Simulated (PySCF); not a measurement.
# BH2Cl (SMILES [H]B([H])Cl): r2SCAN/STO-3G

What is the energy change on altering one bond length of BH2Cl at r2SCAN/STO-3G? Input form: a Python script.

Program for the calculation: PySCF 2.14.0.

8 further runs of the same task are left out: 8 set aside as unsound or not needed.

### 1 The molecule

BH2Cl has 4 atoms, charge 0, and is taken as a singlet. SMILES: `[H]B([H])Cl`. The shape is that of a GFN2-xTB optimisation.

Bond lengths: B1–Cl4 1.673 Å, B1–H2 1.172 Å, B1–H3 1.172 Å. Angles: H2–B1–Cl4 119.1°, H3–B1–Cl4 119.0°, H2–B1–H3 121.9°.

### 2 A single-point energy at r2SCAN/STO-3G

job.py

```python
# BH2Cl
from pyscf import gto, dft

system = gto.Mole()
system.atom = '''
B      0.130977     0.216222    -0.000775
H      2.343430     0.133641     0.029366
H     -0.967785     2.138395    -0.035810
Cl    -1.506641    -2.488278     0.007238
'''
system.basis = 'sto-3g'
system.max_memory = 1860
system.spin = 0
system.unit = 'bohr'
system.charge = 0
system.verbose = 4
system.build()

mf = dft.RKS(system, xc='r2scan')
mf.grids.level = 5
mf.conv_tol = 1e-10
mf.kernel()
if not mf.converged:
    mf = mf.newton().run(mf.mo_coeff, mf.mo_occ)

e_tot = mf.e_tot
print('E(%s) = %.9f' % ('R2SCAN', e_tot))
```

On the command line:

```
$ OMP_NUM_THREADS=1 python job.py
```

Log:

```text
PySCF version 2.14.0

[INPUT] num. atoms = 4
[INPUT] num. electrons = 24
[INPUT] charge = 0
[INPUT] spin (= nelec alpha-beta = 2S) = 0
[INPUT] symmetry False subgroup None
[INPUT] Mole.unit = bohr
[INPUT] Symbol           X                Y                Z      unit          X                Y                Z       unit  Magmom
[INPUT]  1 B      0.069310043555   0.114419754900  -0.000410112338 AA    0.130977000000   0.216222000000  -0.000775000000 Bohr   0.0
[INPUT]  2 H      1.240089751386   0.070719771645   0.015539817976 AA    2.343430000000   0.133641000000   0.029366000000 Bohr   0.0
[INPUT]  3 H     -0.512129767070   1.131589901945  -0.018949835923 AA   -0.967785000000   2.138395000000  -0.035810000000 Bohr   0.0
[INPUT]  4 Cl    -0.797280082238  -1.316740012034   0.003830184653 AA   -1.506641000000  -2.488278000000   0.007238000000 Bohr   0.0

nuclear repulsion = 38.9580487521211
number of shells = 10
number of NR pGTOs = 48
number of NR cGTOs = 16
basis = sto-3g
ecp = {}

******** <class 'pyscf.dft.rks.RKS'> ********
method = RKS
initial guess = minao
damping factor = 0
level_shift factor = 0
DIIS = <class 'pyscf.scf.diis.CDIIS'>
diis_start_cycle = 1
diis_space = 8
diis_damp = 0
SCF conv_tol = 1e-10
SCF conv_tol_grad = None
SCF max_cycles = 50
direct_scf = True
direct_scf_tol = 1e-13
XC library pyscf.dft.libxc version 7.0.0
    S. Lehtola, C. Steigemann, M. J.T. Oliveira, and M. A.L. Marques.,  SoftwareX 7, 1–5 (2018)
XC functionals = r2scan
    J. W. Furness, A. D. Kaplan, J. Ning, J. P. Perdew, and J. Sun.,  J. Phys. Chem. Lett. 11, 8208-8215 (2020)
    J. W. Furness, A. D. Kaplan, J. Ning, J. P. Perdew, and J. Sun.,  J. Phys. Chem. Lett. 11, 9248-9248 (2020)
    J. W. Furness, A. D. Kaplan, J. Ning, J. P. Perdew, and J. Sun.,  J. Phys. Chem. Lett. 11, 8208-8215 (2020)
    J. W. Furness, A. D. Kaplan, J. Ning, J. P. Perdew, and J. Sun.,  J. Phys. Chem. Lett. 11, 9248-9248 (2020)
radial grids:
    Treutler-Ahlrichs [JCP 102, 346 (1995); DOI:10.1063/1.469408] (M4) radial grids

becke partition: Becke, JCP 88, 2547 (1988); DOI:10.1063/1.454033
pruning grids: <function nwchem_prune>
grids dens level: 5
symmetrized grids: False
atomic radii adjust function: <function treutler_atomic_radii_adjust>
small_rho_cutoff = 0
Set gradient conv threshold to 1e-05
Initial guess from minao.
tot grids = 133288
init E= -480.653076809815
  HOMO = -0.316645450241789  LUMO = -0.0465597947052304  gap/eV = 7.34941
cycle= 1 E= -480.887530058141  delta_E= -0.234  |g|= 0.203  |ddm|= 2.24
  HOMO = -0.205184346472961  LUMO = -0.0371390384935911  gap/eV = 4.57275
cycle= 2 E= -480.87313935637  delta_E= 0.0144  |g|= 0.282  |ddm|= 0.85
  HOMO = -0.225342839409146  LUMO = -0.00208737132061754  gap/eV = 6.07509
cycle= 3 E= -480.905857407042  delta_E= -0.0327  |g|= 0.00876  |ddm|= 0.488
  HOMO = -0.223172944717133  LUMO = -0.000907310874353695  gap/eV = 6.04816
cycle= 4 E= -480.90589742264  delta_E= -4e-05  |g|= 0.00148  |ddm|= 0.0231
  HOMO = -0.223600780481927  LUMO = -0.00117771504224357  gap/eV = 6.05244
cycle= 5 E= -480.905898568686  delta_E= -1.15e-06  |g|= 7.71e-05  |ddm|= 0.00357
  HOMO = -0.223598342206109  LUMO = -0.00117048196202685  gap/eV = 6.05257
cycle= 6 E= -480.905898571751  delta_E= -3.07e-09  |g|= 2.25e-06  |ddm|= 0.00019
  HOMO = -0.223597725605974  LUMO = -0.00117011788318983  gap/eV = 6.05256
cycle= 7 E= -480.905898571753  delta_E= -2.05e-12  |g|= 6.56e-08  |ddm|= 4.94e-06
  HOMO = -0.223597706433684  LUMO = -0.00117012651748588  gap/eV = 6.05256
Extra cycle  E= -480.905898571754  delta_E= -4.55e-13  |g|= 7.54e-08  |ddm|= 2.77e-07
converged SCF energy = -480.905898571754
E(R2SCAN) = -480.905898572
```

Run time: 2.5 s. Hardware: 1 thread of Arm Neoverse V1, shared host; peak memory 0.19 GiB.

### 3 The distorted shape

calc.py

```python
from pyscf import gto, dft

mol = gto.M(
    atom='''
B      0.534467    -0.699324     0.014422
H      1.705247    -0.743024     0.030372
H     -0.512130     1.131590    -0.018950
Cl    -0.332123    -2.130484     0.018662
''',
    basis='sto-3g',
    charge=0,
    spin=0,
    max_memory=1860,
    verbose=4,
)

calc0 = dft.RKS(mol)
calc0.xc = 'r2scan'
calc0.conv_tol = 1e-10
calc0.grids.level = 5
calc0.kernel()
if not calc0.converged:
    calc0 = calc0.newton().run(calc0.mo_coeff, calc0.mo_occ)

etot = calc0.e_tot
print('Final energy', etot)
```

On the command line:

```
$ OMP_NUM_THREADS=1 python calc.py
```

Log:

```text
PySCF version 2.14.0

[INPUT] num. atoms = 4
[INPUT] num. electrons = 24
[INPUT] charge = 0
[INPUT] spin (= nelec alpha-beta = 2S) = 0
[INPUT] symmetry False subgroup None
[INPUT] Mole.unit = angstrom
[INPUT] Symbol           X                Y                Z      unit          X                Y                Z       unit  Magmom
[INPUT]  1 B      0.534467000000  -0.699324000000   0.014422000000 AA    1.009996252618  -1.321530832335   0.027253630168 Bohr   0.0
[INPUT]  2 H      1.705247000000  -0.743024000000   0.030372000000 AA    3.222449804736  -1.404111863979   0.057394761855 Bohr   0.0
[INPUT]  3 H     -0.512130000000   1.131590000000  -0.018950000000 AA   -0.967785440174   2.138395185297  -0.035810310061 Bohr   0.0
[INPUT]  4 Cl    -0.332123000000  -2.130484000000   0.018662000000 AA   -0.627621509669  -4.026031272768   0.035266068937 Bohr   0.0

nuclear repulsion = 36.9822565105345
number of shells = 10
number of NR pGTOs = 48
number of NR cGTOs = 16
basis = sto-3g
ecp = {}

******** <class 'pyscf.dft.rks.RKS'> ********
method = RKS
initial guess = minao
damping factor = 0
level_shift factor = 0
DIIS = <class 'pyscf.scf.diis.CDIIS'>
diis_start_cycle = 1
diis_space = 8
diis_damp = 0
SCF conv_tol = 1e-10
SCF conv_tol_grad = None
SCF max_cycles = 50
direct_scf = True
direct_scf_tol = 1e-13
XC library pyscf.dft.libxc version 7.0.0
    S. Lehtola, C. Steigemann, M. J.T. Oliveira, and M. A.L. Marques.,  SoftwareX 7, 1–5 (2018)
XC functionals = r2scan
    J. W. Furness, A. D. Kaplan, J. Ning, J. P. Perdew, and J. Sun.,  J. Phys. Chem. Lett. 11, 8208-8215 (2020)
    J. W. Furness, A. D. Kaplan, J. Ning, J. P. Perdew, and J. Sun.,  J. Phys. Chem. Lett. 11, 9248-9248 (2020)
    J. W. Furness, A. D. Kaplan, J. Ning, J. P. Perdew, and J. Sun.,  J. Phys. Chem. Lett. 11, 8208-8215 (2020)
    J. W. Furness, A. D. Kaplan, J. Ning, J. P. Perdew, and J. Sun.,  J. Phys. Chem. Lett. 11, 9248-9248 (2020)
radial grids:
    Treutler-Ahlrichs [JCP 102, 346 (1995); DOI:10.1063/1.469408] (M4) radial grids

becke partition: Becke, JCP 88, 2547 (1988); DOI:10.1063/1.454033
pruning grids: <function nwchem_prune>
grids dens level: 5
symmetrized grids: False
atomic radii adjust function: <function treutler_atomic_radii_adjust>
small_rho_cutoff = 0
Set gradient conv threshold to 1e-05
[... 1 set-up line as earlier in the session ...]
tot grids = 133288
init E= -480.477193022503
  HOMO = -0.220139684507309  LUMO = -0.0316661240108845  gap/eV = 5.12863
cycle= 1 E= -480.700374192573  delta_E= -0.223  |g|= 0.298  |ddm|= 2.26
  HOMO = -0.17712394582087  LUMO = -0.0800619322218988  gap/eV = 2.64119
cycle= 2 E= -480.500362508249  delta_E=  0.2  |g|= 0.67  |ddm|= 1.69
  HOMO = -0.161568336871041  LUMO = 0.00512373018088069  gap/eV = 4.53592
cycle= 3 E= -480.740134532706  delta_E= -0.24  |g|= 0.0602  |ddm|= 1.34
  HOMO = -0.156709127555331  LUMO = -0.000606841024036964  gap/eV = 4.24776
cycle= 4 E= -480.742323023086  delta_E= -0.00219  |g|= 0.0169  |ddm|= 0.177
  HOMO = -0.1609932415654  LUMO = -0.00223180160532926  gap/eV = 4.32012
cycle= 5 E= -480.742530196966  delta_E= -0.000207  |g|= 0.00171  |ddm|= 0.0487
  HOMO = -0.161059273866198  LUMO = -0.00258020652378027  gap/eV = 4.31244
cycle= 6 E= -480.74253206296  delta_E= -1.87e-06  |g|= 0.000205  |ddm|= 0.00363
  HOMO = -0.16104404891286  LUMO = -0.0025909043142977  gap/eV = 4.31173
cycle= 7 E= -480.742532088623  delta_E= -2.57e-08  |g|= 3.36e-05  |ddm|= 0.000396
  HOMO = -0.16104434851013  LUMO = -0.00259561910916584  gap/eV = 4.31161
cycle= 8 E= -480.742532089295  delta_E= -6.72e-10  |g|= 2.63e-06  |ddm|= 6.46e-05
  HOMO = -0.161044179224463  LUMO = -0.00259589409405953  gap/eV = 4.31160
cycle= 9 E= -480.7425320893  delta_E= -4.66e-12  |g|= 9.48e-08  |ddm|= 5.58e-06
  HOMO = -0.161044165319789  LUMO = -0.00259593408473846  gap/eV = 4.31160
Extra cycle  E= -480.7425320893  delta_E= 4.55e-13  |g|= 2.84e-07  |ddm|= 7.77e-07
converged SCF energy = -480.7425320893
Final energy -480.7425320892995
```

Run time: 2.9 s. Hardware: 1 thread of Arm Neoverse V1, shared host; peak memory 0.19 GiB.

### 4 What came out

Level: r2SCAN/STO-3G.

```
                                                         quantity          value
                                        first shape: total energy  -480.90590 Eh
                                       first shape: dipole moment         0.66 D
                                         first shape: HOMO energy       -6.08 eV
                                         first shape: LUMO energy       -0.03 eV
                                       first shape: HOMO–LUMO gap        6.05 eV
                                    distorted shape: total energy  -480.74253 Eh
                                   distorted shape: dipole moment         0.65 D
                                     distorted shape: HOMO energy       -4.38 eV
                                     distorted shape: LUMO energy       -0.07 eV
                                   distorted shape: HOMO–LUMO gap        4.31 eV
energy change with the B1–H3 bond stretched from 1.172 to 2.109 Å       4.445 eV
```

With the B1–H3 bond stretched from 1.172 to 2.109 Å the energy rises by 4.45 eV (429 kJ/mol). The first shape isn't relaxed at this level, so the change isn't measured from a minimum. The minimal basis adds a large error of its own. Mulliken charges (first shape) run from -0.13 on Cl4 to +0.17 on B1.
